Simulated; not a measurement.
# BH3S (triplet): PBE0, B3LYP, r2SCANh over a scan of the distance B1–H4 along a hydrogen transfer, cc-pVDZ, part 2 of 3

Gaussian basis; cc-pVDZ, all electrons in the functionals. Earlier steps stand in the parts before.

## 10. PBE0, 1.596 Å

Input file in.yaml:

```yaml
crystal:
  periodic: [false, false, false]
  atoms:
    - {symbol: B, position_ang: [-2.087833, 0.000000, 0.000000]}
    - {symbol: H, position_ang: [-2.684567, 1.033571, 0.000000]}
    - {symbol: H, position_ang: [-2.684567, -1.033571, 0.000000]}
    - {symbol: H, position_ang: [-0.491833, 0.000000, 0.000000]}
    - {symbol: S, position_ang: [0.888167, 0.000000, 0.000000]}
basis:
  gaussian: {orbitals: cc-pVDZ}
magnetization: {spin_polarized: true, initial_magnetization: 2}
hamiltonian: {xc: {name: PBE0}}
output: {forces: true, orbitals: {seedname: orbitals}}
```

Run with:

```
$ dft run in.yaml --threads 1 --pin off --events-out ev --progress --plain --max-ram 2393MiB
```

The log of the run:

```text
Functional definition: PBE0
  name "PBE0"
  cite "Adamo & Barone, J. Chem. Phys. 110, 6158 (1999) doi:10.1063/1.478522"
  cite "Perdew, Burke & Ernzerhof, Phys. Rev. Lett. 77, 3865 (1996) doi:10.1103/PhysRevLett.77.3865"
  parent pbe
  parameter a = 0.25
  parameter kappa = 0.804
  parameter beta = 0.06672455060314922
  exchange = (1 - a)*pbe_x(kappa = kappa, mu = beta*pi^2/3) + a*exact_x
  correlation = pbe_c(beta = beta)
455 factors; integrals over basis functions are off by at most 1.3e-3 eV
mean field evaluation 1: about -11550.5570 eV, gradient 6.7e0 eV
mean field evaluation 2: about -11550.8773 eV, gradient 3.2e0 eV
mean field evaluation 4: about -11550.9602 eV, gradient 4.1e-1 eV
mean field evaluation 8: about -11551.0369 eV, gradient 2.7e-2 eV
mean field evaluation 16: about -11551.0369 eV, gradient 1.4e-5 eV
mean field -11551.03694543 eV, -424.4927781706 hartree, gradient 3.0e-6 eV, S^2 2.007313; 2 other end points of the search recorded, 0 dependent functions left out
the calculation of the forces begins
reference -11551.03696807 eV, -424.4927790025 hartree; 13, 11 occupied and 34, 36 virtual orbitals, 455 factors
Total energy: -11551.03696807 eV, -424.4927790025 hartree
Atom 0 at    -2.087833     0.000000     0.000000 Å, force    -0.351679     0.000000    -0.000000 eV/Å
Atom 1 at    -2.684567     1.033571     0.000000 Å, force     0.131980     0.452664     0.000000 eV/Å
Atom 2 at    -2.684567    -1.033571     0.000000 Å, force     0.131980    -0.452664     0.000000 eV/Å
Atom 3 at    -0.491833     0.000000     0.000000 Å, force    -2.397975     0.000000     0.000000 eV/Å
Atom 4 at     0.888167     0.000000     0.000000 Å, force     2.485694     0.000000    -0.000000 eV/Å
Dipole moment:    -0.361055    -0.000000     0.000000 e Å
```

It took 2.4 s on 1 thread of Intel Xeon Platinum 8488C, shared host.

From the report: ⟨S²⟩ of the determinant 2.007 (pure triplet: 2.00).

From 1.194 Å: +13.5 kcal/mol.

## 11. B3LYP, 1.110 Å

Input file in.yaml:

```yaml
crystal:
  periodic: [false, false, false]
  atoms:
    - {symbol: B, position_ang: [-2.077161, 0.000000, 0.000000]}
    - {symbol: H, position_ang: [-2.673894, 1.033571, 0.000000]}
    - {symbol: H, position_ang: [-2.673894, -1.033571, 0.000000]}
    - {symbol: H, position_ang: [-0.967161, 0.000000, 0.000000]}
    - {symbol: S, position_ang: [0.898839, 0.000000, 0.000000]}
basis:
  gaussian: {orbitals: cc-pVDZ}
magnetization: {spin_polarized: true, initial_magnetization: 2}
hamiltonian: {xc: {name: B3LYP}}
```

Same command.

The log of the run (excerpt; [...] marks lines left out):

```text
Functional definition: B3LYP
  name "B3LYP"
  cite "Stephens, Devlin, Chabalowski & Frisch, J. Phys. Chem. 98, 11623 (1994) doi:10.1021/j100096a001"
  cite "Becke, Phys. Rev. A 38, 3098 (1988) doi:10.1103/PhysRevA.38.3098"
  cite "Lee, Yang & Parr, Phys. Rev. B 37, 785 (1988) doi:10.1103/PhysRevB.37.785"
  cite "Vosko, Wilk & Nusair, Can. J. Phys. 58, 1200 (1980) doi:10.1139/p80-159"
[...]
451 factors; integrals over basis functions are off by at most 1.6e-3 eV
[...]
mean field -11557.22440308 eV, -424.7201630450 hartree, gradient 5.1e-6 eV, S^2 2.003506; 2 other end points of the search recorded, 0 dependent functions left out
reference -11557.22461431 eV, -424.7201708077 hartree; 13, 11 occupied and 34, 36 virtual orbitals, 451 factors
Total energy: -11557.22461431 eV, -424.7201708077 hartree
```

It took 1.9 s on 1 thread of Intel Xeon Platinum 8488C, shared host.

From the report: ⟨S²⟩ of the determinant 2.004 (pure triplet: 2.00).

## 12. B3LYP, 1.194 Å

Input file in.yaml:

```yaml
crystal:
  periodic: [false, false, false]
  atoms:
    - {symbol: B, position_ang: [-2.078994, 0.000000, 0.000000]}
    - {symbol: H, position_ang: [-2.675727, 1.033571, 0.000000]}
    - {symbol: H, position_ang: [-2.675727, -1.033571, 0.000000]}
    - {symbol: H, position_ang: [-0.885528, 0.000000, 0.000000]}
    - {symbol: S, position_ang: [0.897006, 0.000000, 0.000000]}
basis:
  gaussian: {orbitals: cc-pVDZ}
magnetization: {spin_polarized: true, initial_magnetization: 2}
hamiltonian: {xc: {name: B3LYP}}
```

Launched as before.

The log of the run (excerpt; [...] marks lines left out):

```text
Functional definition: B3LYP
  name "B3LYP"
  cite "Stephens, Devlin, Chabalowski & Frisch, J. Phys. Chem. 98, 11623 (1994) doi:10.1021/j100096a001"
  cite "Becke, Phys. Rev. A 38, 3098 (1988) doi:10.1103/PhysRevA.38.3098"
  cite "Lee, Yang & Parr, Phys. Rev. B 37, 785 (1988) doi:10.1103/PhysRevB.37.785"
  cite "Vosko, Wilk & Nusair, Can. J. Phys. 58, 1200 (1980) doi:10.1139/p80-159"
[...]
454 factors; integrals over basis functions are off by at most 1.8e-3 eV
[...]
mean field -11557.33288632 eV, -424.7241497308 hartree, gradient 3.7e-6 eV, S^2 2.004006; 2 other end points of the search recorded, 0 dependent functions left out
reference -11557.33309684 eV, -424.7241574670 hartree; 13, 11 occupied and 34, 36 virtual orbitals, 454 factors
Total energy: -11557.33309684 eV, -424.7241574670 hartree
```

Wall time 2.2 s (1 thread of Intel Xeon Platinum 8488C, shared host).

From the report: ⟨S²⟩ of the determinant 2.004 (pure triplet: 2.00).

## 13. B3LYP, 1.251 Å

Input file in.yaml:

```yaml
crystal:
  periodic: [false, false, false]
  atoms:
    - {symbol: B, position_ang: [-2.080257, 0.000000, 0.000000]}
    - {symbol: H, position_ang: [-2.676990, 1.033571, 0.000000]}
    - {symbol: H, position_ang: [-2.676991, -1.033571, 0.000000]}
    - {symbol: H, position_ang: [-0.829257, 0.000000, 0.000000]}
    - {symbol: S, position_ang: [0.895743, 0.000000, 0.000000]}
basis:
  gaussian: {orbitals: cc-pVDZ}
magnetization: {spin_polarized: true, initial_magnetization: 2}
hamiltonian: {xc: {name: B3LYP}}
```

The command is unchanged.

The log of the run (excerpt; [...] marks lines left out):

```text
Functional definition: B3LYP
  name "B3LYP"
  cite "Stephens, Devlin, Chabalowski & Frisch, J. Phys. Chem. 98, 11623 (1994) doi:10.1021/j100096a001"
  cite "Becke, Phys. Rev. A 38, 3098 (1988) doi:10.1103/PhysRevA.38.3098"
  cite "Lee, Yang & Parr, Phys. Rev. B 37, 785 (1988) doi:10.1103/PhysRevB.37.785"
  cite "Vosko, Wilk & Nusair, Can. J. Phys. 58, 1200 (1980) doi:10.1139/p80-159"
[...]
455 factors; integrals over basis functions are off by at most 1.2e-3 eV
[...]
mean field -11557.31361787 eV, -424.7234416281 hartree, gradient 4.0e-6 eV, S^2 2.004487; 2 other end points of the search recorded, 0 dependent functions left out
reference -11557.31382806 eV, -424.7234493525 hartree; 13, 11 occupied and 34, 36 virtual orbitals, 455 factors
Total energy: -11557.31382806 eV, -424.7234493525 hartree
```

Wall time 2.3 s (1 thread of Intel Xeon Platinum 8488C, shared host).

From the report: ⟨S²⟩ of the determinant 2.004 (pure triplet: 2.00).

From 1.194 Å: +0.4 kcal/mol.

## 14. B3LYP, 1.308 Å

Input file in.yaml:

```yaml
crystal:
  periodic: [false, false, false]
  atoms:
    - {symbol: B, position_ang: [-2.081509, 0.000000, 0.000000]}
    - {symbol: H, position_ang: [-2.678242, 1.033571, 0.000000]}
    - {symbol: H, position_ang: [-2.678242, -1.033571, 0.000000]}
    - {symbol: H, position_ang: [-0.773509, 0.000000, 0.000000]}
    - {symbol: S, position_ang: [0.894491, 0.000000, 0.000000]}
basis:
  gaussian: {orbitals: cc-pVDZ}
magnetization: {spin_polarized: true, initial_magnetization: 2}
hamiltonian: {xc: {name: B3LYP}}
```

Same command.

The log of the run (excerpt; [...] marks lines left out):

```text
Functional definition: B3LYP
  name "B3LYP"
  cite "Stephens, Devlin, Chabalowski & Frisch, J. Phys. Chem. 98, 11623 (1994) doi:10.1021/j100096a001"
  cite "Becke, Phys. Rev. A 38, 3098 (1988) doi:10.1103/PhysRevA.38.3098"
  cite "Lee, Yang & Parr, Phys. Rev. B 37, 785 (1988) doi:10.1103/PhysRevB.37.785"
  cite "Vosko, Wilk & Nusair, Can. J. Phys. 58, 1200 (1980) doi:10.1139/p80-159"
[...]
453 factors; integrals over basis functions are off by at most 1.8e-3 eV
[...]
mean field -11557.24744850 eV, -424.7210099486 hartree, gradient 4.3e-6 eV, S^2 2.005062; 2 other end points of the search recorded, 0 dependent functions left out
reference -11557.24765859 eV, -424.7210176695 hartree; 13, 11 occupied and 34, 36 virtual orbitals, 453 factors
Total energy: -11557.24765859 eV, -424.7210176695 hartree
```

Run time: 2 s. Hardware: 1 thread of Intel Xeon Platinum 8488C, shared host.

From the report: ⟨S²⟩ of the determinant 2.005 (pure triplet: 2.00).

From 1.194 Å: +2.0 kcal/mol.

## 15. B3LYP, 1.366 Å

Input file in.yaml:

```yaml
crystal:
  periodic: [false, false, false]
  atoms:
    - {symbol: B, position_ang: [-2.082783, 0.000000, 0.000000]}
    - {symbol: H, position_ang: [-2.679516, 1.033571, 0.000000]}
    - {symbol: H, position_ang: [-2.679516, -1.033571, 0.000000]}
    - {symbol: H, position_ang: [-0.716783, 0.000000, 0.000000]}
    - {symbol: S, position_ang: [0.893217, 0.000000, 0.000000]}
basis:
  gaussian: {orbitals: cc-pVDZ}
magnetization: {spin_polarized: true, initial_magnetization: 2}
hamiltonian: {xc: {name: B3LYP}}
```

Launched as before.

The log of the run (excerpt; [...] marks lines left out):

```text
Functional definition: B3LYP
  name "B3LYP"
  cite "Stephens, Devlin, Chabalowski & Frisch, J. Phys. Chem. 98, 11623 (1994) doi:10.1021/j100096a001"
  cite "Becke, Phys. Rev. A 38, 3098 (1988) doi:10.1103/PhysRevA.38.3098"
  cite "Lee, Yang & Parr, Phys. Rev. B 37, 785 (1988) doi:10.1103/PhysRevB.37.785"
  cite "Vosko, Wilk & Nusair, Can. J. Phys. 58, 1200 (1980) doi:10.1139/p80-159"
[...]
453 factors; integrals over basis functions are off by at most 1.6e-3 eV
[...]
mean field -11557.15200236 eV, -424.7175023679 hartree, gradient 4.6e-6 eV, S^2 2.005674; 1 other end points of the search recorded, 0 dependent functions left out
reference -11557.15221263 eV, -424.7175100950 hartree; 13, 11 occupied and 34, 36 virtual orbitals, 453 factors
Total energy: -11557.15221263 eV, -424.7175100950 hartree
```

Wall time 1.9 s (1 thread of Intel Xeon Platinum 8488C, shared host).

From the report: ⟨S²⟩ of the determinant 2.006 (pure triplet: 2.00).

From 1.194 Å: +4.2 kcal/mol.

## 16. B3LYP, 1.423 Å

Input file in.yaml:

```yaml
crystal:
  periodic: [false, false, false]
  atoms:
    - {symbol: B, position_ang: [-2.084034, 0.000000, 0.000000]}
    - {symbol: H, position_ang: [-2.680768, 1.033571, 0.000000]}
    - {symbol: H, position_ang: [-2.680768, -1.033571, 0.000000]}
    - {symbol: H, position_ang: [-0.661034, 0.000000, 0.000000]}
    - {symbol: S, position_ang: [0.891966, 0.000000, 0.000000]}
basis:
  gaussian: {orbitals: cc-pVDZ}
magnetization: {spin_polarized: true, initial_magnetization: 2}
hamiltonian: {xc: {name: B3LYP}}
```

Launched as before.

The log of the run (excerpt; [...] marks lines left out):

```text
Functional definition: B3LYP
  name "B3LYP"
  cite "Stephens, Devlin, Chabalowski & Frisch, J. Phys. Chem. 98, 11623 (1994) doi:10.1021/j100096a001"
  cite "Becke, Phys. Rev. A 38, 3098 (1988) doi:10.1103/PhysRevA.38.3098"
  cite "Lee, Yang & Parr, Phys. Rev. B 37, 785 (1988) doi:10.1103/PhysRevB.37.785"
  cite "Vosko, Wilk & Nusair, Can. J. Phys. 58, 1200 (1980) doi:10.1139/p80-159"
[...]
453 factors; integrals over basis functions are off by at most 1.4e-3 eV
[...]
mean field -11557.04516641 eV, -424.7135762189 hartree, gradient 3.4e-6 eV, S^2 2.006167; 1 other end points of the search recorded, 0 dependent functions left out
reference -11557.04537710 eV, -424.7135839618 hartree; 13, 11 occupied and 34, 36 virtual orbitals, 453 factors
Total energy: -11557.04537710 eV, -424.7135839618 hartree
```

Wall time 2 s (1 thread of Intel Xeon Platinum 8488C, shared host).

From the report: ⟨S²⟩ of the determinant 2.006 (pure triplet: 2.00).

From 1.194 Å: +6.6 kcal/mol.

## 17. B3LYP, 1.481 Å

Input file in.yaml:

```yaml
crystal:
  periodic: [false, false, false]
  atoms:
    - {symbol: B, position_ang: [-2.085308, 0.000000, 0.000000]}
    - {symbol: H, position_ang: [-2.682041, 1.033571, 0.000000]}
    - {symbol: H, position_ang: [-2.682041, -1.033571, 0.000000]}
    - {symbol: H, position_ang: [-0.604308, 0.000000, 0.000000]}
    - {symbol: S, position_ang: [0.890692, 0.000000, 0.000000]}
basis:
  gaussian: {orbitals: cc-pVDZ}
magnetization: {spin_polarized: true, initial_magnetization: 2}
hamiltonian: {xc: {name: B3LYP}}
```

The command is unchanged.

The log of the run (excerpt; [...] marks lines left out):

```text
Functional definition: B3LYP
  name "B3LYP"
  cite "Stephens, Devlin, Chabalowski & Frisch, J. Phys. Chem. 98, 11623 (1994) doi:10.1021/j100096a001"
  cite "Becke, Phys. Rev. A 38, 3098 (1988) doi:10.1103/PhysRevA.38.3098"
  cite "Lee, Yang & Parr, Phys. Rev. B 37, 785 (1988) doi:10.1103/PhysRevB.37.785"
  cite "Vosko, Wilk & Nusair, Can. J. Phys. 58, 1200 (1980) doi:10.1139/p80-159"
[...]
453 factors; integrals over basis functions are off by at most 1.2e-3 eV
[...]
mean field -11556.93179624 eV, -424.7094099421 hartree, gradient 2.8e-6 eV, S^2 2.006391; 2 other end points of the search recorded, 0 dependent functions left out
reference -11556.93200759 eV, -424.7094177090 hartree; 13, 11 occupied and 34, 36 virtual orbitals, 453 factors
Total energy: -11556.93200759 eV, -424.7094177090 hartree
```

Run time: 1.8 s. Hardware: 1 thread of Intel Xeon Platinum 8488C, shared host.

From the report: ⟨S²⟩ of the determinant 2.006 (pure triplet: 2.00).

From 1.194 Å: +9.2 kcal/mol.

## 18. B3LYP, 1.538 Å

Input file in.yaml:

```yaml
crystal:
  periodic: [false, false, false]
  atoms:
    - {symbol: B, position_ang: [-2.086560, 0.000000, 0.000000]}
    - {symbol: H, position_ang: [-2.683293, 1.033571, 0.000000]}
    - {symbol: H, position_ang: [-2.683293, -1.033571, 0.000000]}
    - {symbol: H, position_ang: [-0.548560, 0.000000, 0.000000]}
    - {symbol: S, position_ang: [0.889440, 0.000000, 0.000000]}
basis:
  gaussian: {orbitals: cc-pVDZ}
magnetization: {spin_polarized: true, initial_magnetization: 2}
hamiltonian: {xc: {name: B3LYP}}
```

Launched as before.

The log of the run (excerpt; [...] marks lines left out):

```text
Functional definition: B3LYP
  name "B3LYP"
  cite "Stephens, Devlin, Chabalowski & Frisch, J. Phys. Chem. 98, 11623 (1994) doi:10.1021/j100096a001"
  cite "Becke, Phys. Rev. A 38, 3098 (1988) doi:10.1103/PhysRevA.38.3098"
  cite "Lee, Yang & Parr, Phys. Rev. B 37, 785 (1988) doi:10.1103/PhysRevB.37.785"
  cite "Vosko, Wilk & Nusair, Can. J. Phys. 58, 1200 (1980) doi:10.1139/p80-159"
[...]
453 factors; integrals over basis functions are off by at most 1.4e-3 eV
[...]
mean field -11556.81627282 eV, -424.7051645346 hartree, gradient 2.2e-6 eV, S^2 2.006252; 2 other end points of the search recorded, 0 dependent functions left out
reference -11556.81648493 eV, -424.7051723296 hartree; 13, 11 occupied and 34, 36 virtual orbitals, 453 factors
Total energy: -11556.81648493 eV, -424.7051723296 hartree
```

Wall time 2 s (1 thread of Intel Xeon Platinum 8488C, shared host).

From the report: ⟨S²⟩ of the determinant 2.006 (pure triplet: 2.00).

From 1.194 Å: +11.9 kcal/mol.

## 19. B3LYP, 1.596 Å

Input file in.yaml:

```yaml
crystal:
  periodic: [false, false, false]
  atoms:
    - {symbol: B, position_ang: [-2.087833, 0.000000, 0.000000]}
    - {symbol: H, position_ang: [-2.684567, 1.033571, 0.000000]}
    - {symbol: H, position_ang: [-2.684567, -1.033571, 0.000000]}
    - {symbol: H, position_ang: [-0.491833, 0.000000, 0.000000]}
    - {symbol: S, position_ang: [0.888167, 0.000000, 0.000000]}
basis:
  gaussian: {orbitals: cc-pVDZ}
magnetization: {spin_polarized: true, initial_magnetization: 2}
hamiltonian: {xc: {name: B3LYP}}
```

Launched as before.

The log of the run (excerpt; [...] marks lines left out):

```text
Functional definition: B3LYP
  name "B3LYP"
  cite "Stephens, Devlin, Chabalowski & Frisch, J. Phys. Chem. 98, 11623 (1994) doi:10.1021/j100096a001"
  cite "Becke, Phys. Rev. A 38, 3098 (1988) doi:10.1103/PhysRevA.38.3098"
  cite "Lee, Yang & Parr, Phys. Rev. B 37, 785 (1988) doi:10.1103/PhysRevB.37.785"
  cite "Vosko, Wilk & Nusair, Can. J. Phys. 58, 1200 (1980) doi:10.1139/p80-159"
[...]
455 factors; integrals over basis functions are off by at most 1.3e-3 eV
[...]
mean field -11556.68531429 eV, -424.7003518974 hartree, gradient 1.9e-6 eV, S^2 2.005804; 2 other end points of the search recorded, 0 dependent functions left out
reference -11556.68552721 eV, -424.7003597223 hartree; 13, 11 occupied and 34, 36 virtual orbitals, 455 factors
Total energy: -11556.68552721 eV, -424.7003597223 hartree
```

It took 2 s on 1 thread of Intel Xeon Platinum 8488C, shared host.

From the report: ⟨S²⟩ of the determinant 2.006 (pure triplet: 2.00).

From 1.194 Å: +14.9 kcal/mol.

## 20. r2SCANh, 1.110 Å

Input file in.yaml:

```yaml
crystal:
  periodic: [false, false, false]
  atoms:
    - {symbol: B, position_ang: [-2.077161, 0.000000, 0.000000]}
    - {symbol: H, position_ang: [-2.673894, 1.033571, 0.000000]}
    - {symbol: H, position_ang: [-2.673894, -1.033571, 0.000000]}
    - {symbol: H, position_ang: [-0.967161, 0.000000, 0.000000]}
    - {symbol: S, position_ang: [0.898839, 0.000000, 0.000000]}
basis:
  gaussian: {orbitals: cc-pVDZ}
magnetization: {spin_polarized: true, initial_magnetization: 2}
hamiltonian: {xc: {name: r2SCANh}}
```

The command is unchanged.

The log of the run (excerpt; [...] marks lines left out):

```text
Functional definition: r2SCANh
  name "r2SCANh"
  cite "Bursch, Neugebauer, Ehlert & Grimme, J. Chem. Phys. 156, 134105 (2022) doi:10.1063/5.0086040"
  cite "Furness, Kaplan, Ning, Perdew & Sun, J. Phys. Chem. Lett. 11, 8208 (2020) doi:10.1021/acs.jpclett.0c02405"
  cite "Furness, Kaplan, Ning, Perdew & Sun, J. Phys. Chem. Lett. 11, 9248 (2020) doi:10.1021/acs.jpclett.0c03077"
  parent r2scan
[...]
451 factors; integrals over basis functions are off by at most 1.6e-3 eV
[...]
mean field -11555.04282865 eV, -424.6399916635 hartree, gradient 1.3e-6 eV, S^2 2.005873; 2 other end points of the search recorded, 0 dependent functions left out
reference -11555.04283687 eV, -424.6399919656 hartree; 13, 11 occupied and 34, 36 virtual orbitals, 451 factors
Total energy: -11555.04283687 eV, -424.6399919656 hartree
```

It took 3.5 s on 1 thread of Intel Xeon Platinum 8488C, shared host.

From the report: ⟨S²⟩ of the determinant 2.006 (pure triplet: 2.00).

(Part 2 of 3 ends here.)
